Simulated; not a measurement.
# CH (doublet): wave-function methods side by side at distance C1–H2 = 1.806 Å, cc-pVTZ, part 2 of 2

Gaussian basis; cc-pVTZ, core rule «outside noble gas», up to 1 orbitals frozen.

**11. CASSCF and MRCISD+Q, 5 electrons in 5 orbitals**

Contents of in.yaml:

```yaml
crystal:
  periodic: [false, false, false]
  atoms:
    - {symbol: C, position_ang: [0.000000, 0.000000, 0.000000]}
    - {symbol: H, position_ang: [0.000000, 0.000000, 1.806000]}
basis:
  gaussian: {orbitals: cc-pVTZ}
magnetization: {spin_polarized: false, initial_magnetization: 1}
correlation: {method: fic_mrcisd_q, electrons: outside_noble_gas, active_space: {window: {electrons: 5, orbitals: 5}, shells: [{species: C, l: s, shell: 2}, {species: C, l: p, shell: 2}, {species: H, l: s, shell: 1}]}}
```

Run with:

```bash
$ dft run in.yaml --threads 1 --pin off --events-out ev --progress --plain --max-ram 2393MiB
```

The program printed, cut to the lines that bear on the results:

```text
Functional definition: HF
  name "HF"
  cite "Fock, Z. Phys. 61, 126 (1930) doi:10.1007/BF01340294"
  parent pbe
[...]
479 factors; integrals over basis functions are off by at most 2.1e-7 eV
[...]
mean field -1038.90739240 eV, -38.1791424739 hartree, gradient 1.7e-6 eV, S^2 0.750000; 5 other end points of the search recorded, 0 dependent functions left out
reference -1038.90739240 eV, -38.1791424739 hartree; 4, 3 occupied and 40, 41 virtual orbitals, 479 factors
state -1040.89354555 eV, -38.2521322559 hartree
contracted CI cycle   1: correlation 0.00000000 eV, 0.0000000000 hartree, residual 1.32e1 eV
contracted CI cycle   2: correlation -2.11088892 eV, -0.0775737371 hartree, residual 2.50e0 eV
contracted CI cycle   3: correlation -2.18624095 eV, -0.0803428729 hartree, residual 5.56e-1 eV
contracted CI cycle   4: correlation -2.19007517 eV, -0.0804837780 hartree, residual 1.30e-1 eV
contracted CI cycle   5: correlation -2.19029311 eV, -0.0804917871 hartree, residual 3.35e-2 eV
contracted CI cycle   6: correlation -2.19030773 eV, -0.0804923244 hartree, residual 8.24e-3 eV
contracted CI cycle   7: correlation -2.19030857 eV, -0.0804923552 hartree, residual 2.09e-3 eV
contracted CI cycle   8: correlation -2.19030862 eV, -0.0804923571 hartree, residual 5.03e-4 eV
state -1040.89354555 eV, -38.2521322559 hartree; corrected -1043.16840148 eV, -38.3357316694 hartree
Total energy: -1043.16840148 eV, -38.3357316694 hartree
Checks for a lower state left out: starts, orbital_swaps
```

It took 0.69 s on 1 thread of Arm Neoverse V1, shared host.

From the report: 24 determinants; active occupations 1.95, 1.82, 1.00, 0.17, 0.06.

**12. CASSCF and MRCISD+Q(relaxed), 5 electrons in 5 orbitals**

Contents of in.yaml:

```yaml
crystal:
  periodic: [false, false, false]
  atoms:
    - {symbol: C, position_ang: [0.000000, 0.000000, 0.000000]}
    - {symbol: H, position_ang: [0.000000, 0.000000, 1.806000]}
basis:
  gaussian: {orbitals: cc-pVTZ}
magnetization: {spin_polarized: false, initial_magnetization: 1}
correlation: {method: fic_mrcisd_q_relaxed, electrons: outside_noble_gas, active_space: {window: {electrons: 5, orbitals: 5}, shells: [{species: C, l: s, shell: 2}, {species: C, l: p, shell: 2}, {species: H, l: s, shell: 1}]}}
```

Same command.

The program printed, cut to the lines that bear on the results:

```text
Functional definition: HF
  name "HF"
  cite "Fock, Z. Phys. 61, 126 (1930) doi:10.1007/BF01340294"
  parent pbe
[...]
479 factors; integrals over basis functions are off by at most 2.1e-7 eV
[...]
mean field -1038.90739240 eV, -38.1791424739 hartree, gradient 1.7e-6 eV, S^2 0.750000; 5 other end points of the search recorded, 0 dependent functions left out
reference -1038.90739240 eV, -38.1791424739 hartree; 4, 3 occupied and 40, 41 virtual orbitals, 479 factors
state -1040.89354555 eV, -38.2521322559 hartree
contracted CI cycle   1: correlation 0.00000000 eV, 0.0000000000 hartree, residual 1.32e1 eV
contracted CI cycle   2: correlation -2.11088892 eV, -0.0775737371 hartree, residual 2.61e0 eV
contracted CI cycle   3: correlation -2.19672928 eV, -0.0807283120 hartree, residual 1.09e0 eV
contracted CI cycle   4: correlation -2.21377344 eV, -0.0813546733 hartree, residual 3.89e-1 eV
contracted CI cycle   5: correlation -2.21622157 eV, -0.0814446406 hartree, residual 1.61e-1 eV
contracted CI cycle   6: correlation -2.21667914 eV, -0.0814614558 hartree, residual 8.28e-2 eV
contracted CI cycle   7: correlation -2.21680056 eV, -0.0814659180 hartree, residual 4.12e-2 eV
contracted CI cycle   8: correlation -2.21682761 eV, -0.0814669120 hartree, residual 1.80e-2 eV
contracted CI cycle   9: correlation -2.21683322 eV, -0.0814671181 hartree, residual 7.45e-3 eV
contracted CI cycle  10: correlation -2.21683419 eV, -0.0814671538 hartree, residual 3.03e-3 eV
contracted CI cycle  11: correlation -2.21683433 eV, -0.0814671589 hartree, residual 1.12e-3 eV
state -1040.89354555 eV, -38.2521322559 hartree; corrected -1043.19812392 eV, -38.3368239490 hartree
Total energy: -1043.19812392 eV, -38.3368239490 hartree
Checks for a lower state left out: starts, orbital_swaps
```

Run time: 0.78 s. Hardware: 1 thread of Arm Neoverse V1, shared host.

From the report: 24 determinants; active occupations 1.95, 1.82, 1.00, 0.17, 0.06.

**13. CASSCF and NEVPT2, 5 electrons in 5 orbitals**

Contents of in.yaml:

```yaml
crystal:
  periodic: [false, false, false]
  atoms:
    - {symbol: C, position_ang: [0.000000, 0.000000, 0.000000]}
    - {symbol: H, position_ang: [0.000000, 0.000000, 1.806000]}
basis:
  gaussian: {orbitals: cc-pVTZ}
magnetization: {spin_polarized: false, initial_magnetization: 1}
correlation: {method: sc_nevpt2, electrons: outside_noble_gas, active_space: {window: {electrons: 5, orbitals: 5}, shells: [{species: C, l: s, shell: 2}, {species: C, l: p, shell: 2}, {species: H, l: s, shell: 1}]}}
```

Same command.

The program printed:

```text
Functional definition: HF
  name "HF"
  cite "Fock, Z. Phys. 61, 126 (1930) doi:10.1007/BF01340294"
  parent pbe
  exchange = exact_x
  correlation = 0
479 factors; integrals over basis functions are off by at most 2.1e-7 eV
mean field evaluation 1: about -1038.0726 eV, gradient 1.0e1 eV
mean field evaluation 2: about -1038.0730 eV, gradient 1.0e1 eV
mean field evaluation 4: about -1038.8943 eV, gradient 1.5e0 eV
mean field evaluation 8: about -1038.9074 eV, gradient 3.9e-4 eV
mean field evaluation 16: about -1038.9074 eV, gradient 1.2e-6 eV
mean field evaluation 32: about -1036.2337 eV, gradient 1.1e0 eV
mean field -1038.90739240 eV, -38.1791424739 hartree, gradient 1.7e-6 eV, S^2 0.750000; 5 other end points of the search recorded, 0 dependent functions left out
reference -1038.90739240 eV, -38.1791424739 hartree; 4, 3 occupied and 40, 41 virtual orbitals, 479 factors
state -1040.89354555 eV, -38.2521322559 hartree
state -1040.89354555 eV, -38.2521322559 hartree; corrected -1042.67248580 eV, -38.3175071042 hartree
Total energy: -1042.67248580 eV, -38.3175071042 hartree
Checks for a lower state left out: starts, orbital_swaps
```

Wall time 0.36 s (1 thread of Arm Neoverse V1, shared host).

From the report: 24 determinants; active occupations 1.95, 1.82, 1.00, 0.17, 0.06.

**14. Full CI**

Contents of in.yaml:

```yaml
crystal:
  periodic: [false, false, false]
  atoms:
    - {symbol: C, position_ang: [0.000000, 0.000000, 0.000000]}
    - {symbol: H, position_ang: [0.000000, 0.000000, 1.806000]}
basis:
  gaussian: {orbitals: cc-pVTZ}
magnetization: {spin_polarized: false, initial_magnetization: 1}
correlation: {method: fci, electrons: outside_noble_gas}
```

The command is unchanged.

The program printed, cut to the lines that bear on the results:

```text
Functional definition: HF
  name "HF"
  cite "Fock, Z. Phys. 61, 126 (1930) doi:10.1007/BF01340294"
  parent pbe
[...]
479 factors; integrals over basis functions are off by at most 2.1e-7 eV
[...]
mean field -1038.90739240 eV, -38.1791424739 hartree, gradient 1.7e-6 eV, S^2 0.750000; 5 other end points of the search recorded, 0 dependent functions left out
[...]
determinant -1038.90739240 eV, -38.1791424739 hartree, with singles and doubles -1043.07990915 eV, -38.3324796363 hartree
determinant -1036.10991796 eV, -38.0763371844 hartree, with singles and doubles -1039.69324144 eV, -38.2080218934 hartree
unrestricted determinant -1039.57863768 eV, -38.2038102831 hartree, S^2 1.3190
1 core orbitals not correlated: weight in the atoms' cores, before any rotation towards them, 1.000 or more for the frozen orbitals, at most 0.000 for the correlated occupied ones
reference -1038.90739240 eV, -38.1791424739 hartree; 3, 2 occupied and 40, 41 virtual orbitals, 479 factors
state -1043.17790356 eV, -38.3360808643 hartree
Total energy: -1043.17790356 eV, -38.3360808643 hartree
```

Run time: 48 s. Hardware: 1 thread of Arm Neoverse V1, shared host; peak memory 0.43 GiB.

From the report: 2,785,730 determinants, symmetry B1.

**15. Natural occupations**

Natural occupations of the FCI state about the gap (report; correlated orbitals 1 to 10): 1.924, 1.818, 0.987, 0.163, 0.051, 0.010, 0.009, 0.007, 0.006, 0.006. The count of effectively unpaired electrons, Σ n²(2 − n)², is 1.23; a single determinant of this spin has 1.

**16. Misses and costs**

The yardstick is full CI for this spin, exact in this basis with these frozen cores. Rows without a time come out of other runs: HF, MP2 and CCSD of CCSD(T), CCSDT of CCSDT(Q), CASSCF and MRCISD of the multireference runs. The times of RCCSD(T), UCCSD(T) include forces.

Differences are taken before rounding.

```csv
method,energy from the lowest RHF (meV),from FCI (meV),time
RHF,0.0,+4270.5,
UHF,-671.2,+3599.3,
RMP2,-3124.4,+1146.2,
UMP2,-2919.3,+1351.2,
CISD,-3917.5,+353.0,0.75 s
RCCSD,-4076.0,+194.5,
UCCSD,-4058.6,+212.0,
RCCSD(T),-4235.3,+35.2,2.3 s
UCCSD(T),-4212.5,+58.1,3.2 s
BCCD(T),-4232.5,+38.0,2 s
RCCSDT,-4264.5,+6.0,
UCCSDT,-4264.8,+5.7,
RCCSDT(Q),-4269.7,+0.8,13 s
UCCSDT(Q),-4271.1,-0.6,13 s
CASSCF pair,-1371.9,+2898.7,
NEVPT2 pair,-3592.7,+677.8,0.42 s
CASSCF valence,-1986.2,+2284.4,
NEVPT2 valence,-3765.1,+505.4,0.36 s
MRCISD valence,-4176.5,+94.0,
MRCISD+Q valence,-4261.0,+9.5,0.69 s
MRCISD+Q(relaxed) valence,-4290.7,-20.2,0.78 s
FCI,-4270.5,0,48 s
```

Among the levels timed on like hardware and quicker than the yardstick, those that no quicker one beats, quickest first: NEVPT2 valence (0.36 s, +505.4 meV); MRCISD+Q valence (0.69 s, +9.5 meV); RCCSDT(Q) (13 s, +0.8 meV); UCCSDT(Q) (13 s, -0.6 meV). Runs this short are mostly start-up, so their order is noise.

Not comparable, so not listed: CASSCF and MRCISD+Q, 3 electrons in 3 orbitals (they don't share determinant, frozen orbitals or solution with the rows shown, or repeat one).

**17. Results**

What follows sums up all 2 parts.

| quantity | value |
| --- | --- |
| FCI below the RHF energy | -4.2705 eV |
| RMP2 from FCI | +1146.2 meV |
| UMP2 from FCI | +1351.2 meV |
| RCCSD from FCI | +194.5 meV |
| RCCSD(T) from FCI | +35.2 meV |
| UCCSD(T) from FCI | +58.1 meV |
| RCCSDT(Q) from FCI | +0.8 meV |
| UCCSDT(Q) from FCI | -0.6 meV |
| NEVPT2 pair from FCI | +677.8 meV |
| NEVPT2 valence from FCI | +505.4 meV |
| MRCISD+Q valence from FCI | +9.5 meV |
| levels within 1 kcal/mol (43 meV) | RCCSD(T), BCCD(T), RCCSDT, UCCSDT, RCCSDT(Q), UCCSDT(Q), MRCISD+Q valence, MRCISD+Q(relaxed) valence |
| T1 diagnostic | 0.037 |
| effectively unpaired electrons | 1.23 |

RCCSD(T) lands +35.2 meV from the yardstick (0.8 % of the correlation energy). CCSD(T) misses by +35.2 meV on the restricted determinant and by +58.1 meV on the unrestricted one; the two need not hold the same state or core. MRCISD+Q(relaxed) valence falls below full CI: the +Q correction isn't variational, and the cores differ from full CI's. The occupations show some static correlation. Of the multireference levels listed MRCISD+Q valence comes nearest in total energy (+9.5 meV), which doesn't show that its space is the better one. These misses are within one basis, not against nature; the frozen cores of restricted and unrestricted runs differ, which can shift their rows.
